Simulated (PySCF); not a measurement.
PySCF input (M06-2X/def2-TZVPD):

```python
from pyscf import gto, scf, dft

mol = gto.M(
    atom='''
    Li    0.00000000    0.00000000    0.00000000
    ''',
    basis='def2-tzvpd',
    charge=0,
    spin=1,
    symmetry='D2h',
    verbose=4,
)

mf = dft.UKS(mol, xc='m062x').density_fit(auxbasis='def2-universal-jkfit')
mf.grids.level = 4
mf.conv_tol = 1e-9
mf.max_cycle = 100
mf.max_memory = 1500
mf.kernel()
if not mf.converged:
    mf = mf.newton()
    mf.kernel(mf.make_rdm1())
mf.analyze()
```

Output:

```
PySCF version 2.14.0

[INPUT] verbose = 4
[INPUT] num. atoms = 1
[INPUT] num. electrons = 3
[INPUT] charge = 0
[INPUT] spin (= nelec alpha-beta = 2S) = 1
[INPUT] symmetry D2h subgroup None
[INPUT] Mole.unit = angstrom
[INPUT] Symbol           X                Y                Z      unit          X                Y                Z       unit  Magmom
[INPUT]  1 Li     0.000000000000   0.000000000000   0.000000000000 AA    0.000000000000   0.000000000000   0.000000000000 Bohr   0.0

nuclear repulsion = 0
point group symmetry = SO3, use subgroup D2h
symmetry origin: [0. 0. 0.]
symmetry axis x: [1. 0. 0.]
symmetry axis y: [0. 1. 0.]
symmetry axis z: [0. 0. 1.]
num. orbitals of irrep Ag = 5
num. orbitals of irrep B1u = 4
num. orbitals of irrep B2u = 4
num. orbitals of irrep B3u = 4
number of shells = 9
number of NR pGTOs = 23
number of NR cGTOs = 17
basis = def2-tzvpd
ecp = {}

******** <class 'pyscf.df.df_jk.DFSymAdaptedUKS'> ********
method = DFSymAdaptedUKS
initial guess = minao
damping factor = 0
level_shift factor = 0
DIIS = <class 'pyscf.scf.diis.CDIIS'>
diis_start_cycle = 1
diis_space = 8
diis_damp = 0
SCF conv_tol = 1e-09
SCF conv_tol_grad = None
SCF max_cycles = 100
direct_scf = False
number electrons alpha = 2  beta = 1
XC library pyscf.dft.libxc version 7.1.2
    S. Lehtola, C. Steigemann, M. J. T. Oliveira, and M. A. L. Marques,  SoftwareX 7, 1–5 (2018)
XC functionals = m062x
    Y. Zhao and D. G. Truhlar,  Theor. Chem. Acc. 120, 215 (2008)
    Y. Zhao and D. G. Truhlar,  Theor. Chem. Acc. 120, 215 (2008)
radial grids:
    Treutler-Ahlrichs [JCP 102, 346 (1995); DOI:10.1063/1.469408] (M4) radial grids

becke partition: Becke, JCP 88, 2547 (1988); DOI:10.1063/1.454033
pruning grids: <function nwchem_prune>
grids dens level: 4
symmetrized grids: D2h
atomic radii adjust function: <function treutler_atomic_radii_adjust>
small_rho_cutoff = 0
Freeze 0 electrons in irreps []
    3 free electrons in irreps Ag B1u B2u B3u
Set gradient conv threshold to 3.16228e-05
tot grids = 27496
******** <class 'pyscf.df.df.DF'> ********
auxbasis = def2-universal-jkfit
init E= -7.45464271073343
alpha HOMO (Ag) = -0.0985527570761167  LUMO (B3u) = -0.002488612459826
beta  HOMO (Ag) = -2.1903827722623  LUMO (Ag) = -0.0985527570761171

WARN: HOMO -0.0985527570761167 >= LUMO -0.0985527570761171

WARN: alpha-Ag HOMO -0.0985527570761167 > system LUMO -0.0985527570761171

WARN: beta-Ag LUMO -0.0985527570761171 < system HOMO -0.0985527570761167

cycle= 1 E= -7.48090070534706  delta_E= -0.0263  |g|= 0.0184  |ddm|= 0.472
alpha HOMO (Ag) = -0.155067832385275  LUMO (B2u) = -0.00757964086087237
beta  HOMO (Ag) = -2.2074445782552  LUMO (B1u) = 0.204832617873282
  HOMO = -0.155067832385  LUMO = -0.00757964086087  gap/eV = 4.01336
cycle= 2 E= -7.48184057094224  delta_E= -0.00094  |g|= 0.0057  |ddm|= 0.166
alpha HOMO (Ag) = -0.153065947893487  LUMO (B1u) = -0.00185433909860607
beta  HOMO (Ag) = -2.1918830640151  LUMO (B1u) = 0.0911607886807909
  HOMO = -0.153065947893  LUMO = -0.00185433909861  gap/eV = 4.11468
cycle= 3 E= -7.48194035676918  delta_E= -9.98e-05  |g|= 0.00112  |ddm|= 0.0614
alpha HOMO (Ag) = -0.152736100718834  LUMO (B2u) = -0.0012650540456165
beta  HOMO (Ag) = -2.18967153268252  LUMO (B2u) = 0.123430172524921
  HOMO = -0.152736100719  LUMO = -0.00126505404562  gap/eV = 4.12174
cycle= 4 E= -7.4819436049809  delta_E= -3.25e-06  |g|= 0.000136  |ddm|= 0.0111
alpha HOMO (Ag) = -0.152720724399723  LUMO (B1u) = -0.00119937374337953
beta  HOMO (Ag) = -2.18942932521578  LUMO (B2u) = 0.142632329193576
  HOMO = -0.1527207244  LUMO = -0.00119937374338  gap/eV = 4.12311
cycle= 5 E= -7.48194362767028  delta_E= -2.27e-08  |g|= 4.79e-06  |ddm|= 0.000736
alpha HOMO (Ag) = -0.152722708869184  LUMO (B3u) = -0.0011982429602012
beta  HOMO (Ag) = -2.1894362452543  LUMO (B2u) = 0.143155718157089
  HOMO = -0.152722708869  LUMO = -0.0011982429602  gap/eV = 4.12319
cycle= 6 E= -7.48194362768657  delta_E= -1.63e-11  |g|= 5.08e-07  |ddm|= 2.27e-05
alpha HOMO (Ag) = -0.152722969306614  LUMO (B1u) = -0.00119853495952934
beta  HOMO (Ag) = -2.18943714119818  LUMO (B1u) = 0.143404479936092
  HOMO = -0.152722969307  LUMO = -0.00119853495953  gap/eV = 4.12319
Extra cycle  E= -7.48194362768755  delta_E= -9.8e-13  |g|= 1.78e-07  |ddm|= 5.35e-06
converged SCF energy = -7.48194362768755  <S^2> = 0.75002853  2S+1 = 2.0000285
**** SCF Summaries ****
Total Energy =                          -7.481943627687547
Nuclear Repulsion Energy =               0.000000000000000
One-electron Energy =                   -9.714109637824702
Two-electron Energy =                    2.232166010137155
Two-electron Coulomb Energy =            4.057961753736513
DFT Exchange-Correlation Energy =       -1.825795743599357
HOMO-LUMO gap [eV] =                     4.123189874480664
Wave-function symmetry = Ag
alpha occupancy for each irrep:     Ag  B1u  B2u  B3u
                                     2    0    0    0
beta  occupancy for each irrep:     Ag  B1u  B2u  B3u
                                     1    0    0    0
**** MO energy ****
alpha MO #1 (Ag #1), energy= -2.1958968640301 occ= 1
alpha MO #2 (Ag #2), energy= -0.152722969306614 occ= 1
alpha MO #3 (B1u #1), energy= -0.00119853495952934 occ= 0
alpha MO #4 (B2u #1), energy= -0.0011985349595293 occ= 0
alpha MO #5 (B3u #1), energy= -0.00119853495952932 occ= 0
alpha MO #6 (B1u #2), energy= 0.0699830887641504 occ= 0
alpha MO #7 (B2u #2), energy= 0.0699830887641508 occ= 0
alpha MO #8 (B3u #2), energy= 0.0699830887641505 occ= 0
alpha MO #9 (Ag #3), energy= 0.101900149818225 occ= 0
alpha MO #10 (B1u #3), energy= 0.469586983449156 occ= 0
alpha MO #11 (B2u #3), energy= 0.469586983449157 occ= 0
alpha MO #12 (B3u #3), energy= 0.469586983449157 occ= 0
alpha MO #13 (Ag #4), energy= 1.39133538591415 occ= 0
alpha MO #14 (B1u #4), energy= 5.87836898642927 occ= 0
alpha MO #15 (B2u #4), energy= 5.87836898642927 occ= 0
alpha MO #16 (B3u #4), energy= 5.87836898642926 occ= 0
alpha MO #17 (Ag #5), energy= 13.8362133914999 occ= 0
beta  MO #1 (Ag #1), energy= -2.18943714119818 occ= 1
beta  MO #2 (B1u #1), energy= 0.143404479936092 occ= 0
beta  MO #3 (B2u #1), energy= 0.143404479936102 occ= 0
beta  MO #4 (B3u #1), energy= 0.143404479936095 occ= 0
beta  MO #5 (Ag #2), energy= 0.215191625777915 occ= 0
beta  MO #6 (B1u #2), energy= 0.280182151885723 occ= 0
beta  MO #7 (B2u #2), energy= 0.280182151885689 occ= 0
beta  MO #8 (B3u #2), energy= 0.280182151885715 occ= 0
beta  MO #9 (Ag #3), energy= 0.299776540162224 occ= 0
beta  MO #10 (B1u #3), energy= 0.614761177169355 occ= 0
beta  MO #11 (B2u #3), energy= 0.614761177169305 occ= 0
beta  MO #12 (B3u #3), energy= 0.614761177169345 occ= 0
beta  MO #13 (Ag #4), energy= 1.5421503938359 occ= 0
beta  MO #14 (B1u #4), energy= 5.89267362212891 occ= 0
beta  MO #15 (B2u #4), energy= 5.89267362212891 occ= 0
beta  MO #16 (B3u #4), energy= 5.89267362212891 occ= 0
beta  MO #17 (Ag #5), energy= 13.8644898986119 occ= 0
 ** Mulliken pop alpha/beta on meta-lowdin orthogonal AOs **
 ** Mulliken pop       alpha | beta **
pop of  0 Li 1s        0.99995 | 0.99957
pop of  0 Li 2s        0.99925 | 0.00030
pop of  0 Li 3s        0.00038 | 0.00007
pop of  0 Li 4s        0.00033 | 0.00000
pop of  0 Li 5s        0.00009 | 0.00007
pop of  0 Li 2px       0.00000 | 0.00000
pop of  0 Li 2py       0.00000 | 0.00000
pop of  0 Li 2pz       0.00000 | 0.00000
pop of  0 Li 3px       0.00000 | 0.00000
pop of  0 Li 3py       0.00000 | 0.00000
pop of  0 Li 3pz       0.00000 | 0.00000
pop of  0 Li 4px       0.00000 | 0.00000
pop of  0 Li 4py       0.00000 | 0.00000
pop of  0 Li 4pz       0.00000 | 0.00000
pop of  0 Li 5px       0.00000 | 0.00000
pop of  0 Li 5py       0.00000 | 0.00000
pop of  0 Li 5pz       0.00000 | 0.00000
In total             2.00000 | 1.00000
 ** Mulliken atomic charges   ( Nelec_alpha | Nelec_beta ) **
charge of  0Li =     -0.00000  (     2.00000      1.00000 )
Dipole moment(X, Y, Z, Debye):  0.00000,  0.00000,  0.00000
```
